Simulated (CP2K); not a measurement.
# PBE/DZVP-MOLOPT-SR-GTH (core potential) run of C2H3N (acetonitrile), part 2 of 2

CP2K 2026.2. The steps go on from the part before.

## 3. The doublet cation

molecule.xyz

```xyz
6

C     -0.280940     0.335300    -0.214270
C      0.554920    -0.662210     0.423280
N      1.217610    -1.453160     0.928690
H      0.116120     0.582760    -1.199830
H     -1.297020    -0.044950    -0.329220
H     -0.310690     1.242250     0.391350
```

molecule.inp

```
&force_eval
    method QS
    &dft
        basis_set_file_name BASIS_MOLOPT
        potential_file_name GTH_POTENTIALS
        charge 1
        multiplicity 2
        spin_polarized T
        &qs
            method GPW
            eps_default 1.0E-10
        &end
        # real-space grids
        &mgrid
            cutoff 400
            rel_cutoff 50
            ngrids 4
        &end
        &poisson
            periodic NONE
            poisson_solver MULTIPOLE
        &end
        &scf
            scf_guess ATOMIC
            eps_scf 1.0E-06
            max_scf 40
            &ot
                minimizer CG
                preconditioner FULL_SINGLE_INVERSE
                linesearch 3PNT
            &end
            &outer_scf
                eps_scf 1.0E-06
                max_scf 10
            &end
        &end
        # functional
        &xc
            &xc_functional PBE
            &end
        &end
        &print
            &moments
                periodic F
                reference COM
                max_moment 1
            &end
            &mo_cubes
                nlumo 3
                nhomo -1
                write_cube F
            &end
            &hirshfeld OFF
            &end
        &end
    &end
    &subsys
        &cell
            abc 9.5 9.7 9.1
            periodic NONE
        &end
        &topology
            coord_file_name molecule.xyz
            coord_file_format XYZ
            &center_coordinates
            &end
        &end
        &kind C
            basis_set DZVP-MOLOPT-SR-GTH-q4
            potential GTH-PBE-q4
        &end
        &kind N
            basis_set DZVP-MOLOPT-SR-GTH-q5
            potential GTH-PBE-q5
        &end
        &kind H
            basis_set DZVP-MOLOPT-SR-GTH-q1
            potential GTH-PBE-q1
        &end
    &end
&end

&global
    project_name molecule
    run_type ENERGY
    print_level MEDIUM
&end
```

Launch:

```sh
$ OMP_NUM_THREADS=1 cp2k.psmp -i molecule.inp > molecule.out 2>&1
```

The program printed:

```text
CP2K| version string:                                       CP2K version 2026.2
 CP2K| Input file name                                              molecule.inp

 GLOBAL| Basis set file name                                        BASIS_MOLOPT
 GLOBAL| Potential file name                                      GTH_POTENTIALS
 GLOBAL| Coordinate file name                                       molecule.xyz
 GLOBAL| Method name                                                        CP2K
 GLOBAL| Project name                                                   molecule
 GLOBAL| Run type                                                         ENERGY
 GLOBAL| FFT library                                                       FFTW3
 GLOBAL| Diagonalization library                                       ScaLAPACK
 GLOBAL| Global print level                                               MEDIUM
 GLOBAL| Total number of message passing processes                             1
 GLOBAL| Number of threads for this process                                    1
 GLOBAL| CPU model name                                                  UNKNOWN

 CELL| Volume [angstrom^3]:                                           838.565000
 CELL| Vector a [angstrom]:       9.500     0.000     0.000   |a| =     9.500000
 CELL| Vector b [angstrom]:       0.000     9.700     0.000   |b| =     9.700000
 CELL| Vector c [angstrom]:       0.000     0.000     9.100   |c| =     9.100000
 CELL| Angle (b,c), alpha [degree]:                                    90.000000
 CELL| Angle (a,c), beta  [degree]:                                    90.000000
 CELL| Angle (a,b), gamma [degree]:                                    90.000000
 CELL| Numerically orthorhombic:                                             YES
 CELL| Periodicity                                                          NONE

 GENERATE|  Preliminary Number of Bonds generated:                             0
 GENERATE|  Achieved consistency in connectivity generation.

 PW_GRID| Information for grid number                                          1
 PW_GRID| Cutoff [a.u.]                                                     33.8
 PW_GRID| spherical cutoff:                                                   NO
 PW_GRID|   Bounds   1              0      49                Points:          50
 PW_GRID|   Bounds   2              0      49                Points:          50
 PW_GRID|   Bounds   3              0      49                Points:          50
 PW_GRID| Volume element (a.u.^3)  0.4527E-01     Volume (a.u.^3)      5658.9172
 PW_GRID| Grid span                                                    HALFSPACE

 DFT| Spin unrestricted (spin-polarized) Kohn-Sham calculation               UKS
 DFT| Multiplicity                                                             2
 DFT| Number of spin states                                                    2
 DFT| Charge                                                                   1
 DFT| Self-interaction correction (SIC)                                       NO
 DFT| Cutoffs: density                                              1.000000E-10
 DFT|          gradient                                             1.000000E-10
 DFT|          tau                                                  1.000000E-10
 DFT|          cutoff_smoothing_range                               0.000000E+00
 DFT| XC density smoothing                                                  NONE
 DFT| XC derivatives                                                          PW

 FUNCTIONAL| PBE:

 QS| Method:                                                                 GPW
 QS| Density plane wave grid type                        NON-SPHERICAL FULLSPACE
 QS| Number of grid levels:                                                    4
 QS| Density cutoff [a.u.]:                                                200.0
 QS| Multi grid cutoff [a.u.]: 1) grid level                               200.0
 QS|                           2) grid level                                66.7
 QS|                           3) grid level                                22.2
 QS|                           4) grid level                                 7.4
 QS| Grid level progression factor:                                          3.0
 QS| Relative density cutoff [a.u.]:                                        25.0
 QS| Interaction thresholds: eps_pgf_orb:                                1.0E-05
 QS|                         eps_filter_matrix:                          0.0E+00
 QS|                         eps_core_charge:                            1.0E-12
 QS|                         eps_rho_gspace:                             1.0E-10
 QS|                         eps_rho_rspace:                             1.0E-10
 QS|                         eps_gvg_rspace:                             1.0E-05
 QS|                         eps_ppl:                                    1.0E-02
 QS|                         eps_ppnl:                                   1.0E-07

 ATOMIC KIND INFORMATION

  1. Atomic kind: C                                     Number of atoms:       2

     Orbital Basis Set                                     DZVP-MOLOPT-SR-GTH-q4

       Number of orbital shell sets:                                           1
       Number of orbital shells:                                               5
       Number of primitive Cartesian functions:                                5
[... 165 lines left out ...]
  Decoupling Energy:                                               0.0896352067
[... 13 lines left out ...]
  Decoupling Energy:                                               0.0881699744
[... 13 lines left out ...]
  Decoupling Energy:                                               0.0883169441
[... 13 lines left out ...]
  Decoupling Energy:                                               0.0881854277
[... 13 lines left out ...]
  Decoupling Energy:                                               0.0882142360
[... 13 lines left out ...]
  Decoupling Energy:                                               0.0882578870
[... 13 lines left out ...]
  Decoupling Energy:                                               0.0883277764
[... 13 lines left out ...]
  Decoupling Energy:                                               0.0883217086
[... 13 lines left out ...]
  Decoupling Energy:                                               0.0883560072
[... 13 lines left out ...]
  Decoupling Energy:                                               0.0883593595
[... 13 lines left out ...]
  Decoupling Energy:                                               0.0883597261
[... 13 lines left out ...]
  Decoupling Energy:                                               0.0883596535
[... 13 lines left out ...]
  Decoupling Energy:                                               0.0883596638
[... 13 lines left out ...]
  Decoupling Energy:                                               0.0883590353
[... 13 lines left out ...]
  Decoupling Energy:                                               0.0883601150
[... 13 lines left out ...]
  Decoupling Energy:                                               0.0883605864
[... 13 lines left out ...]
  Decoupling Energy:                                               0.0883605406
[... 31 lines left out ...]
  Step     Update method      Time    Convergence         Total energy    Change
[... 13 lines left out ...]
  Decoupling Energy:                                               0.0883603339
[... 13 lines left out ...]
  Decoupling Energy:                                               0.0883622059
[... 13 lines left out ...]
  Decoupling Energy:                                               0.0883598486
[... 13 lines left out ...]
  Decoupling Energy:                                               0.0883591242
[... 13 lines left out ...]
  Decoupling Energy:                                               0.0883569242
[... 13 lines left out ...]
  Decoupling Energy:                                               0.0883595449
[... 13 lines left out ...]
  Decoupling Energy:                                               0.0883586772
[... 13 lines left out ...]
  Decoupling Energy:                                               0.0883581519
[... 13 lines left out ...]
  Decoupling Energy:                                               0.0883580661
[... 13 lines left out ...]
  Decoupling Energy:                                               0.0883579786
[... 13 lines left out ...]
  Decoupling Energy:                                               0.0883579349
[... 13 lines left out ...]
  Decoupling Energy:                                               0.0883580071
[... 13 lines left out ...]
  Decoupling Energy:                                               0.0883580658
[... 13 lines left out ...]
  Decoupling Energy:                                               0.0883579432
[... 13 lines left out ...]
  Decoupling Energy:                                               0.0883579655
[... 13 lines left out ...]
  Decoupling Energy:                                               0.0883579046
[... 23 lines left out ...]
  Core Hamiltonian energy:                                     16.62862884860910
[... 21 lines left out ...]
  Decoupling Energy:                                               0.0883580974
[... 13 lines left out ...]
  Decoupling Energy:                                               0.0883579984
[... 13 lines left out ...]
  Decoupling Energy:                                               0.0883581724
[... 13 lines left out ...]
  Decoupling Energy:                                               0.0883581166
[... 1 line left out ...]
  Decoupling Energy:                                               0.0883580909
     - OT LS       0.96E-01    1.0                      -22.6363410577
  Decoupling Energy:                                               0.0883580898
     9 OT CG       0.77E-01    1.8     0.00000105       -22.6363410577 -2.67E-10
  Decoupling Energy:                                               0.0883580938
     - OT LS       0.11E+00    1.0                      -22.6363410578
  Decoupling Energy:                                               0.0883580954
     - OT LS       0.37E+00    1.0                      -22.6363410578
  Decoupling Energy:                                               0.0883581091
    10 OT CG       0.30E+00    1.8     0.00000069       -22.6363410578 -1.14E-10

  *** SCF run converged in    10 steps ***

  Electronic density on regular grids:        -15.0000000000        0.0000000000
  Core density on regular grids:               15.9999999989       -0.0000000011
  Total charge density on r-space grids:        0.9999999990
  Total charge density g-space grids:           0.9999999990

  Overlap energy of the core charge distribution:               0.00000912296626
  Self energy of the core charge distribution:                -55.75205656988400
  Core Hamiltonian energy:                                     16.62864050128499
  Hartree energy:                                              23.13920317053093
  Exchange-correlation energy:                                 -6.65213728274504

  Total energy:                                               -22.63634105784687

  outer SCF iter =    3 RMS gradient =   0.69E-06 energy =        -22.6363410578
  outer SCF loop converged in   3 iterations or  264 steps

  Integrated spin density:                                          1.0000000000
  Integrated absolute spin density:                                 1.0442877254
  Ideal and single determinant S**2 :                    0.750000       0.752039

 !-----------------------------------------------------------------------------!
                     Mulliken Population Analysis

 #  Atom  Element  Kind  Atomic population (alpha,beta) Net charge  Spin moment
       1     C        1         2.097458     2.011307    -0.108765     0.086150
       2     C        1         1.845648     1.584558     0.569794     0.261090
       3     N        2         2.729849     2.204463     0.065688     0.525387
       4     H        3         0.458968     0.372655     0.168377     0.086312
       5     H        3         0.435959     0.410372     0.153668     0.025587
       6     H        3         0.432118     0.416645     0.151237     0.015474
 # Total charge and spin        8.000000     7.000000     1.000000     1.000000

 !-----------------------------------------------------------------------------!

 ELECTRIC/MAGNETIC MOMENTS
  Reference Point [Bohr]              9.91857473      8.32935481      9.51600166
  Charges
    Electronic=    -15.00000000    Core=    16.00000000    Total=     1.00000000
  Dipoles are based on the traditional operator.
  Dipole moment [Debye]
    X= -0.2111429E+01 Y=  0.2577139E+01 Z= -0.1766244E+01  Total=      3.7708613

  Eigenvalues of the occupied subspace spin            1
 ---------------------------------------------
      -1.20961082     -1.00352902     -0.75947398     -0.72229163
      -0.69826085     -0.64997097     -0.63715485     -0.61705108
 Fermi Energy [eV] :  -16.790814

  Eigenvalues of the occupied subspace spin            2
 ---------------------------------------------
      -1.17456968     -0.99694358     -0.75127590     -0.69379416
      -0.69140772     -0.62130951     -0.60733475
 Fermi Energy [eV] :  -16.526419

  Using OT eigensolver for additional unoccupied orbitals spin            1
  Lowest Eigenvalues of the unoccupied subspace spin            1
 -----------------------------------------------------
 OT| Eigensolver reached convergence in 63 iterations
      -0.34142647     -0.31052049     -0.15393613

  Using OT eigensolver for additional unoccupied orbitals spin            2
  Lowest Eigenvalues of the unoccupied subspace spin            2
 -----------------------------------------------------
 OT| Eigensolver reached convergence in 51 iterations
      -0.58980733     -0.30326665     -0.28564142

 HOMO - LUMO gap [eV] :    7.500127
 HOMO - LUMO gap [eV] :    0.476945

 ENERGY| Total FORCE_EVAL ( QS ) energy [hartree]            -22.636341057846867

 MEMORY| Estimated peak process memory [MiB]                                 939

 -------------------------------------------------------------------------------
 ----                             MULTIGRID INFO                            ----
 -------------------------------------------------------------------------------
 count for grid        1:           9783          cutoff [a.u.]          200.00
 count for grid        2:           4506          cutoff [a.u.]           66.67
 count for grid        3:           2595          cutoff [a.u.]           22.22
 count for grid        4:            761          cutoff [a.u.]            7.41
 total gridlevel count  :          17645

 -------------------------------------------------------------------------------
 -                                                                             -
 -                                T I M I N G                                  -
 -                                                                             -
 -------------------------------------------------------------------------------
 SUBROUTINE                       CALLS  ASD         SELF TIME        TOTAL TIME
                                MAXIMUM       AVERAGE  MAXIMUM  AVERAGE  MAXIMUM
 CP2K                                 1  1.0    0.123    0.123  342.388  342.388
 qs_energies                          1  2.0    0.000    0.000  341.893  341.893
 scf_env_do_scf                       1  3.0    0.000    0.000  340.905  340.905
 scf_env_do_scf_inner_loop          264  4.0    0.021    0.021  336.192  336.192
 qs_ks_update_qs_env                267  5.0    0.002    0.002  266.362  266.362
 rebuild_ks_matrix                  264  6.0    0.001    0.001  266.343  266.343
 qs_ks_build_kohn_sham_matrix       264  7.0    0.030    0.030  266.342  266.342
 qs_vxc_create                      264  8.0    0.004    0.004  233.115  233.115
 xc_rho_set_and_dset_create         264 10.0    3.247    3.247  185.523  185.523
 fft_wrap_pw1pw2                   5765 10.0    0.096    0.096  173.300  173.300
 fft_wrap_pw1pw2_200               3635 11.7    0.672    0.672  166.711  166.711
 xc_exc_calc                        174  9.0    0.940    0.940  122.096  122.096
 xc_functional_eval                 264 11.0    0.002    0.002  115.089  115.089
 pbe_lsd_eval                       264 12.0  115.087  115.087  115.087  115.087
 xc_vxc_pw_create                    90  9.0    1.492    1.492  111.015  111.015
 -------------------------------------------------------------------------------

 -------------------------------------------------------------------------------
```

Run time: 5.7 min. Hardware: 1 thread of Arm Neoverse V1, shared host; peak memory 0.92 GiB.

## 4. What came out

What follows sums up all 2 parts.

Level: PBE/DZVP-MOLOPT-SR-GTH (core potential).

```
                                          quantity         value
                       singlet C2H3N: total energy  -23.08120 Eh
                      singlet C2H3N: dipole moment        3.93 D
                        singlet C2H3N: HOMO energy      -8.04 eV
                        singlet C2H3N: LUMO energy      -0.01 eV
                      singlet C2H3N: HOMO–LUMO gap       8.03 eV
                      doublet cation: total energy  -22.63634 Eh
doublet cation: HOMO energy (highest over α and β)     -16.53 eV
 doublet cation: LUMO energy (lowest over α and β)     -16.05 eV
                              doublet cation: ⟨S²⟩         0.752
vertical ionisation energy (to the doublet cation)     12.105 eV
```

**Reading.** Removing an electron at fixed nuclei costs 12.11 eV (279 kcal/mol). −ε(HOMO) before ionisation, 8.04 eV, is 4.06 eV below this ionisation energy. At PBE/DZVP-MOLOPT-SR-GTH: The measured dipole moment is 3.92 D (NIST CCCBDB); the computed value is within 0.01 D.
